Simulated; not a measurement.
# SiC (singlet): from Hartree-Fock to the top rungs at distance Si1–C2 = 1.319 Å, cc-pVDZ

How much of the correlation energy of SiC (singlet) does each wave-function method recover here?

Program: an electronic-structure code, Gaussian basis. Level of theory: cc-pVDZ, core rule «outside noble gas», up to 6 orbitals frozen. These are calculated values, not measurements.

To be run: UHF; CCSD(T) on RHF; CCSD(T) on UHF; BCCD(T) on RHF; CISD; CCSDT(Q) on RHF; CCSDT(Q) on UHF; CCSDTQ on RHF; CASSCF and MRCISD+Q, 2 electrons in 2 orbitals; CASSCF and NEVPT2, 2 electrons in 2 orbitals; CASSCF and MRCISD+Q, 8 electrons in 8 orbitals; CASSCF and NEVPT2, 8 electrons in 8 orbitals.

31 further runs of the same task are left out: 4 for a known fault of the program, 1 for a mislabelled method, 17 that didn't finish, 9 set aside as unsound or not needed.

## (1) The system

The geometry derives from a PBE0/def2-TZVP stationary point (not a proven minimum). One bond is set to the value named and the two fragments are kept rigid.

2 atoms, charge 0, spin multiplicity 1.

Atoms are counted from 1 here; the program's logs count them from 0.

Bond lengths: Si1–C2 1.319 Å.

As a file:

```xyz
2

Si    0.0000    0.0000    0.0000
C     0.0000    0.0000    1.3190
```

In the tables R marks a restricted determinant and U an unrestricted one; 'valence' is the active space of 8 electrons in 8 orbitals; 'pair' is the active space of 2 electrons in 2 orbitals; energies count from the table's Hartree-Fock row.

## (2) UHF

Input file in.yaml:

```yaml
crystal:
  periodic: [false, false, false]
  atoms:
    - {symbol: Si, position_ang: [0.000000, 0.000000, 0.000000]}
    - {symbol: C, position_ang: [0.000000, 0.000000, 1.319000]}
basis:
  gaussian: {orbitals: cc-pVDZ}
magnetization: {spin_polarized: true, initial_magnetization: 0}
hamiltonian: {xc: hf}
output: {orbitals: {seedname: orbitals}}
```

Started as:

```bash
> dft run in.yaml --threads 1 --pin off --events-out ev --progress --plain --max-ram 2393MiB
```

The log of the run:

```text
Functional definition: HF
  name "HF"
  cite "Fock, Z. Phys. 61, 126 (1930) doi:10.1007/BF01340294"
  parent pbe
  exchange = exact_x
  correlation = 0
318 factors; integrals over basis functions are off by at most 1.2e-3 eV
mean field evaluation 1: about -8878.4044 eV, gradient 2.0e1 eV
mean field evaluation 2: about -8878.4102 eV, gradient 2.0e1 eV
mean field evaluation 4: about -8881.2111 eV, gradient 2.0e0 eV
mean field evaluation 8: about -8881.4147 eV, gradient 6.7e-2 eV
mean field evaluation 16: about -8881.5866 eV, gradient 1.1e0 eV
mean field evaluation 32: about -8882.1449 eV, gradient 8.6e-3 eV
mean field evaluation 64: about -8881.7606 eV, gradient 2.8e0 eV
mean field evaluation 96: about -8880.9599 eV, gradient 1.1e1 eV
mean field -8882.24940610 eV, -326.4166450691 hartree, gradient 1.2e-6 eV, S^2 1.306548; 8 other end points of the search recorded, 0 dependent functions left out
reference -8882.24940610 eV, -326.4166450691 hartree; 10, 10 occupied and 22, 22 virtual orbitals, 318 factors
Total energy: -8882.24940610 eV, -326.4166450691 hartree
```

Wall time 0.54 s (1 thread of Arm Neoverse V2, shared host).

From the report: ⟨S²⟩ of the determinant 1.307 (pure singlet: 0.00). The determinant is far from a pure spin state, so its energy mixes those of several spin states (harmless only where they are near-degenerate, as at dissociation).

The unrestricted solution breaks the spin symmetry, so the restricted determinant is unstable here.

## (3) CCSD(T) on RHF

Input file in.yaml:

```yaml
crystal:
  periodic: [false, false, false]
  atoms:
    - {symbol: Si, position_ang: [0.000000, 0.000000, 0.000000]}
    - {symbol: C, position_ang: [0.000000, 0.000000, 1.319000]}
basis:
  gaussian: {orbitals: cc-pVDZ}
magnetization: {spin_polarized: false}
correlation: {method: ccsd_t, electrons: outside_noble_gas}
```

Same command.

The log of the run:

```text
Functional definition: HF
  name "HF"
  cite "Fock, Z. Phys. 61, 126 (1930) doi:10.1007/BF01340294"
  parent pbe
  exchange = exact_x
  correlation = 0
318 factors; integrals over basis functions are off by at most 1.2e-3 eV
mean field evaluation 1: about -8878.4044 eV, gradient 2.8e1 eV
mean field evaluation 2: about -8878.4102 eV, gradient 2.8e1 eV
mean field evaluation 4: about -8881.2111 eV, gradient 2.9e0 eV
mean field evaluation 8: about -8881.4147 eV, gradient 9.5e-2 eV
mean field evaluation 16: about -8881.3419 eV, gradient 1.7e0 eV
mean field evaluation 32: about -8880.6567 eV, gradient 8.5e0 eV
mean field evaluation 64: about -8878.6645 eV, gradient 5.0e-3 eV
mean field -8881.41471405 eV, -326.3859707021 hartree, gradient 1.7e-6 eV, S^2 0.000000; 3 other end points of the search recorded, 0 dependent functions left out; unrestricted orbitals would lower it
mean field evaluation 96: about -8882.1125 eV, gradient 2.7e0 eV
determinant -8881.41471405 eV, -326.3859707021 hartree, with singles and doubles -8887.64307309 eV, -326.6148586753 hartree
determinant -8878.66446818 eV, -326.2849010309 hartree, with singles and doubles -8883.79212981 eV, -326.4733391199 hartree
6 core orbitals not correlated: weight in the atoms' cores, before any rotation towards them, 1.000 or more for the frozen orbitals, at most 0.000 for the correlated occupied ones
reference -8881.41471405 eV, -326.3859707021 hartree; 4, 4 occupied and 22, 22 virtual orbitals, 318 factors
second order -5.32173490 eV of doubles, -0.00000000 eV of singles
cycle   1  -6.22571472 eV  change    2.6e-3 eV  update   3.1e-3
cycle   2  -6.22717314 eV  change   -1.5e-3 eV  update   1.5e-3
cycle   3  -6.22559797 eV  change    1.6e-3 eV  update   1.0e-3
cycle   4  -6.22598857 eV  change   -3.9e-4 eV  update   4.7e-4
cycle   5  -6.22714601 eV  change   -1.2e-3 eV  update   2.9e-4
cycle   6  -6.22751109 eV  change   -3.7e-4 eV  update   7.0e-5
cycle   7  -6.22758815 eV  change   -7.7e-5 eV  update   2.1e-5
cycle   8  -6.22757564 eV  change    1.3e-5 eV  update   6.4e-6
cycle   9  -6.22758130 eV  change   -5.7e-6 eV  update   2.5e-6
cycle  10  -6.22758356 eV  change   -2.3e-6 eV  update   1.0e-6
perturbative correction -0.48161788 eV, -0.0176991307 hartree
Total energy: -8888.12391549 eV, -326.6325293076 hartree
```

Wall time 0.45 s (1 thread of Arm Neoverse V2, shared host).

From the report: correlation -6.7092 eV; T1 0.086; largest double amplitude 0.19.

## (4) CCSD(T) on UHF

in.yaml, as its differences from that of step 3:

```diff
@@ -7,3 +7,3 @@
   gaussian: {orbitals: cc-pVDZ}
-magnetization: {spin_polarized: false}
+magnetization: {spin_polarized: true, initial_magnetization: 0}
 correlation: {method: ccsd_t, electrons: outside_noble_gas}
```

Same command.

The log of the run:

```text
Functional definition: HF
  name "HF"
  cite "Fock, Z. Phys. 61, 126 (1930) doi:10.1007/BF01340294"
  parent pbe
  exchange = exact_x
  correlation = 0
318 factors; integrals over basis functions are off by at most 1.2e-3 eV
mean field evaluation 1: about -8878.4044 eV, gradient 2.0e1 eV
mean field evaluation 2: about -8878.4102 eV, gradient 2.0e1 eV
mean field evaluation 4: about -8881.2111 eV, gradient 2.0e0 eV
mean field evaluation 8: about -8881.4147 eV, gradient 6.7e-2 eV
mean field evaluation 16: about -8881.5006 eV, gradient 1.1e0 eV
mean field evaluation 32: about -8882.1449 eV, gradient 3.0e-6 eV
mean field evaluation 64: about -8881.4147 eV, gradient 2.1e-4 eV
mean field evaluation 96: about -8882.0323 eV, gradient 5.3e-1 eV
mean field evaluation 128: about -8881.9983 eV, gradient 1.6e-6 eV
mean field evaluation 160: about -8881.4147 eV, gradient 4.6e-3 eV
mean field evaluation 192: about -8882.2494 eV, gradient 4.2e-4 eV
mean field evaluation 224: about -8882.2494 eV, gradient 1.9e-2 eV
mean field evaluation 256: about -8879.0495 eV, gradient 1.4e1 eV
mean field evaluation 288: about -8880.0385 eV, gradient 2.0e-2 eV
mean field evaluation 320: about -8877.6336 eV, gradient 3.4e-1 eV
mean field evaluation 352: about -8876.7758 eV, gradient 1.1e-1 eV
mean field evaluation 384: about -8881.9983 eV, gradient 3.7e-3 eV
mean field evaluation 416: about -8877.9160 eV, gradient 4.6e0 eV
mean field evaluation 448: about -8881.9395 eV, gradient 9.2e-1 eV
mean field evaluation 480: about -8881.9974 eV, gradient 5.0e-2 eV
mean field evaluation 512: about -8881.9983 eV, gradient 3.0e-2 eV
mean field evaluation 544: about -8882.2494 eV, gradient 3.0e-3 eV
mean field evaluation 576: about -8881.4147 eV, gradient 4.2e-3 eV
mean field evaluation 608: about -8880.0378 eV, gradient 1.4e-2 eV
mean field evaluation 640: about -8878.6645 eV, gradient 9.6e-4 eV
mean field evaluation 672: about -8876.1672 eV, gradient 1.6e-4 eV
mean field -8882.24940610 eV, -326.4166450691 hartree, gradient 1.1e-6 eV, S^2 1.306548; 13 other end points of the search recorded, 0 dependent functions left out
determinant -8882.24940610 eV, -326.4166450691 hartree, with singles and doubles -8887.36425925 eV, -326.6046124557 hartree
determinant -8882.14486814 eV, -326.4128033701 hartree, with singles and doubles -8887.40826573 eV, -326.6062296637 hartree
determinant -8881.99834338 eV, -326.4074186845 hartree, with singles and doubles -8886.76117507 eV, -326.5824495208 hartree
determinant -8881.95026702 eV, -326.4056519107 hartree, with singles and doubles -8887.45827253 eV, -326.6080673799 hartree
determinant -8881.41471405 eV, -326.3859707021 hartree, with singles and doubles -8887.64189854 eV, -326.6148155114 hartree
determinant -8880.03777350 eV, -326.3353690703 hartree, with singles and doubles -8884.64001699 eV, -326.5044983992 hartree
determinant -8882.24940610 eV, -326.4166450691 hartree, with singles and doubles -8887.51633085 eV, -326.6102009839 hartree
determinant -8882.14486814 eV, -326.4128033701 hartree, with singles and doubles -8887.64532350 eV, -326.6149413763 hartree
determinant -8881.95026702 eV, -326.4056519107 hartree, with singles and doubles -8887.59841598 eV, -326.6132175568 hartree
determinant -8881.41471405 eV, -326.3859707021 hartree, with singles and doubles -8887.64229031 eV, -326.6148299084 hartree
6 core orbitals not correlated: weight in the atoms' cores, before any rotation towards them, 1.000 or more for the frozen orbitals, at most 0.000 for the correlated occupied ones
reference -8882.24940610 eV, -326.4166450691 hartree; 4, 4 occupied and 22, 22 virtual orbitals, 318 factors
second order -4.00826715 eV of doubles, -0.00000000 eV of singles
cycle   1  -5.26692363 eV  change    1.1e-6 eV  update   2.6e-6
perturbative correction -0.38866174 eV, -0.0142830553 hartree
WARN: the results are in doubt because among natural orbitals full CI differs from the method by -0.183 eV
Total energy: -8887.90499146 eV, -326.6244839979 hartree
In doubt: among natural orbitals full CI differs from the method by -0.183 eV
```

Run time: 2.6 s. Hardware: 1 thread of Arm Neoverse V2, shared host.

From the report: ⟨S²⟩ of the determinant 1.307 (pure singlet: 0.00); correlation -5.6556 eV; T1 0.126; largest double amplitude 0.20. The determinant is far from a pure spin state, so its energy mixes those of several spin states (harmless only where they are near-degenerate, as at dissociation). Mind the lines of doubt at the end of the log.

## (5) BCCD(T) on RHF

Input file in.yaml:

```yaml
crystal:
  periodic: [false, false, false]
  atoms:
    - {symbol: Si, position_ang: [0.000000, 0.000000, 0.000000]}
    - {symbol: C, position_ang: [0.000000, 0.000000, 1.319000]}
basis:
  gaussian: {orbitals: cc-pVDZ}
magnetization: {spin_polarized: false}
correlation: {method: bccd_t, electrons: outside_noble_gas}
```

The command is unchanged.

The log of the run:

```text
Functional definition: HF
  name "HF"
  cite "Fock, Z. Phys. 61, 126 (1930) doi:10.1007/BF01340294"
  parent pbe
  exchange = exact_x
  correlation = 0
318 factors; integrals over basis functions are off by at most 1.2e-3 eV
mean field evaluation 1: about -8878.4044 eV, gradient 2.8e1 eV
mean field evaluation 2: about -8878.4102 eV, gradient 2.8e1 eV
mean field evaluation 4: about -8881.2111 eV, gradient 2.9e0 eV
mean field evaluation 8: about -8881.4147 eV, gradient 9.5e-2 eV
mean field evaluation 16: about -8881.3419 eV, gradient 1.7e0 eV
mean field evaluation 32: about -8880.6567 eV, gradient 8.5e0 eV
mean field evaluation 64: about -8878.6645 eV, gradient 5.0e-3 eV
mean field -8881.41471405 eV, -326.3859707021 hartree, gradient 1.7e-6 eV, S^2 0.000000; 3 other end points of the search recorded, 0 dependent functions left out; unrestricted orbitals would lower it
mean field evaluation 96: about -8882.1125 eV, gradient 2.7e0 eV
determinant -8881.41471405 eV, -326.3859707021 hartree, with singles and doubles -8887.64307309 eV, -326.6148586753 hartree
determinant -8878.66446818 eV, -326.2849010309 hartree, with singles and doubles -8883.79212981 eV, -326.4733391199 hartree
6 core orbitals not correlated: weight in the atoms' cores, before any rotation towards them, 1.000 or more for the frozen orbitals, at most 0.000 for the correlated occupied ones
reference -8881.41471405 eV, -326.3859707021 hartree; 4, 4 occupied and 22, 22 virtual orbitals, 318 factors
second order -5.32173490 eV of doubles, -0.00000000 eV of singles
cycle   1  -6.03525896 eV  change    1.9e-1 eV  update   7.2e-2
cycle   2  -6.13380096 eV  change   -9.9e-2 eV  update   2.9e-2
cycle   3  -6.14420598 eV  change   -1.0e-2 eV  update   8.3e-3
cycle   4  -6.13016228 eV  change    1.4e-2 eV  update   4.5e-3
cycle   5  -6.12924726 eV  change    9.2e-4 eV  update   2.4e-3
cycle   6  -6.13052003 eV  change   -1.3e-3 eV  update   1.3e-3
cycle   7  -6.13023901 eV  change    2.8e-4 eV  update   4.7e-4
cycle   8  -6.12993084 eV  change    3.1e-4 eV  update   2.0e-4
cycle   9  -6.12978389 eV  change    1.5e-4 eV  update   8.8e-5
cycle  10  -6.12969429 eV  change    9.0e-5 eV  update   3.4e-5
cycle  11  -6.12971471 eV  change   -2.0e-5 eV  update   1.1e-5
cycle  12  -6.12971870 eV  change   -4.0e-6 eV  update   4.9e-6
cycle  13  -6.12972493 eV  change   -6.2e-6 eV  update   1.6e-6
perturbative correction -0.54920458 eV, -0.0201828962 hartree
WARN: the results are in doubt because among natural orbitals full CI differs from the method by -0.100 eV
Total energy: -8888.09364356 eV, -326.6314168346 hartree
In doubt: among natural orbitals full CI differs from the method by -0.100 eV
```

Run time: 0.51 s. Hardware: 1 thread of Arm Neoverse V2, shared host.

From the report: correlation -6.6789 eV; largest double amplitude 0.20. The program marks this result as in doubt; its last lines say why.

## (6) CISD

Input file in.yaml:

```yaml
crystal:
  periodic: [false, false, false]
  atoms:
    - {symbol: Si, position_ang: [0.000000, 0.000000, 0.000000]}
    - {symbol: C, position_ang: [0.000000, 0.000000, 1.319000]}
basis:
  gaussian: {orbitals: cc-pVDZ}
correlation: {active_space: {ras: {orbitals: [4, 0, 22], electrons: 8, max_holes: 2, max_particles: 2}, fixed_orbitals: true}}
```

Same command.

The log of the run:

```text
Functional definition: HF
  name "HF"
  cite "Fock, Z. Phys. 61, 126 (1930) doi:10.1007/BF01340294"
  parent pbe
  exchange = exact_x
  correlation = 0
318 factors; integrals over basis functions are off by at most 1.2e-3 eV
mean field evaluation 1: about -8878.4044 eV, gradient 2.8e1 eV
mean field evaluation 2: about -8878.4102 eV, gradient 2.8e1 eV
mean field evaluation 4: about -8881.2111 eV, gradient 2.9e0 eV
mean field evaluation 8: about -8881.4147 eV, gradient 9.5e-2 eV
mean field evaluation 16: about -8873.1268 eV, gradient 4.8e1 eV
mean field evaluation 32: about -8881.4142 eV, gradient 2.8e-1 eV
mean field -8881.41471405 eV, -326.3859707021 hartree, gradient 1.7e-6 eV, S^2 0.000000; 2 other end points of the search recorded, 0 dependent functions left out
reference -8881.41471405 eV, -326.3859707021 hartree; 10, 10 occupied and 22, 22 virtual orbitals, 318 factors
state -8887.02068666 eV, -326.5919863958 hartree
Total energy: -8887.02068666 eV, -326.5919863958 hartree
```

Run time: 0.69 s. Hardware: 1 thread of Arm Neoverse V2, shared host.

From the report: 2,827 determinants.

## (7) CCSDT(Q) on RHF

Input file in.yaml:

```yaml
crystal:
  periodic: [false, false, false]
  atoms:
    - {symbol: Si, position_ang: [0.000000, 0.000000, 0.000000]}
    - {symbol: C, position_ang: [0.000000, 0.000000, 1.319000]}
basis:
  gaussian: {orbitals: cc-pVDZ}
magnetization: {spin_polarized: false}
correlation: {method: ccsdt_q, electrons: outside_noble_gas}
```

The command is unchanged.

The log of the run:

```text
Functional definition: HF
  name "HF"
  cite "Fock, Z. Phys. 61, 126 (1930) doi:10.1007/BF01340294"
  parent pbe
  exchange = exact_x
  correlation = 0
583 factors; integrals over basis functions are off by at most 1.9e-7 eV
mean field evaluation 1: about -8878.4039 eV, gradient 2.8e1 eV
mean field evaluation 2: about -8878.4102 eV, gradient 2.8e1 eV
mean field evaluation 4: about -8881.2114 eV, gradient 2.9e0 eV
mean field evaluation 8: about -8881.4148 eV, gradient 9.5e-2 eV
mean field evaluation 16: about -8881.3416 eV, gradient 1.7e0 eV
mean field evaluation 32: about -8880.6569 eV, gradient 8.5e0 eV
mean field evaluation 64: about -8878.6646 eV, gradient 5.0e-3 eV
mean field -8881.41482340 eV, -326.3859747206 hartree, gradient 2.0e-6 eV, S^2 0.000000; 3 other end points of the search recorded, 0 dependent functions left out; unrestricted orbitals would lower it
mean field evaluation 96: about -8882.1151 eV, gradient 1.6e0 eV
determinant -8881.41482340 eV, -326.3859747206 hartree, with singles and doubles -8887.64319145 eV, -326.6148630248 hartree
determinant -8878.66456055 eV, -326.2849044252 hartree, with singles and doubles -8883.79224849 eV, -326.4733434812 hartree
6 core orbitals not correlated: weight in the atoms' cores, before any rotation towards them, 1.000 or more for the frozen orbitals, at most 0.000 for the correlated occupied ones
reference -8881.41482340 eV, -326.3859747206 hartree; 4, 4 occupied and 22, 22 virtual orbitals, 583 factors
second order -5.32175047 eV of doubles, -0.00000000 eV of singles
cycle   1  -5.51532163 eV  change   -1.9e-1 eV  update   1.6e-1
cycle   2  -6.05082111 eV  change   -5.4e-1 eV  update   9.6e-2
cycle   3  -6.62216438 eV  change   -5.7e-1 eV  update   7.0e-2
cycle   4  -6.66986911 eV  change   -4.8e-2 eV  update   3.8e-2
cycle   5  -6.66303673 eV  change    6.8e-3 eV  update   2.4e-2
cycle   6  -6.72784045 eV  change   -6.5e-2 eV  update   8.7e-3
cycle   7  -6.71992422 eV  change    7.9e-3 eV  update   5.2e-3
cycle   8  -6.71461387 eV  change    5.3e-3 eV  update   2.2e-3
cycle   9  -6.72377770 eV  change   -9.2e-3 eV  update   1.4e-3
cycle  10  -6.71803517 eV  change    5.7e-3 eV  update   7.3e-4
cycle  11  -6.72083249 eV  change   -2.8e-3 eV  update   4.0e-4
cycle  12  -6.72021036 eV  change    6.2e-4 eV  update   1.5e-4
cycle  13  -6.72026092 eV  change   -5.1e-5 eV  update   5.5e-5
cycle  14  -6.72023752 eV  change    2.3e-5 eV  update   3.1e-5
cycle  15  -6.72025371 eV  change   -1.6e-5 eV  update   1.3e-5
cycle  16  -6.72023787 eV  change    1.6e-5 eV  update   6.1e-6
cycle  17  -6.72023369 eV  change    4.2e-6 eV  update   2.4e-6
cycle  18  -6.72023289 eV  change    8.0e-7 eV  update   9.8e-7
perturbative correction -0.06486160 eV, -0.0023836198 hartree
Total energy: -8888.19991789 eV, -326.6353223440 hartree
```

It took 1.4 s on 1 thread of Arm Neoverse V2, shared host.

From the report: correlation -6.7851 eV; T1 0.092; largest double amplitude 0.26.

[end of part 1 of 2]
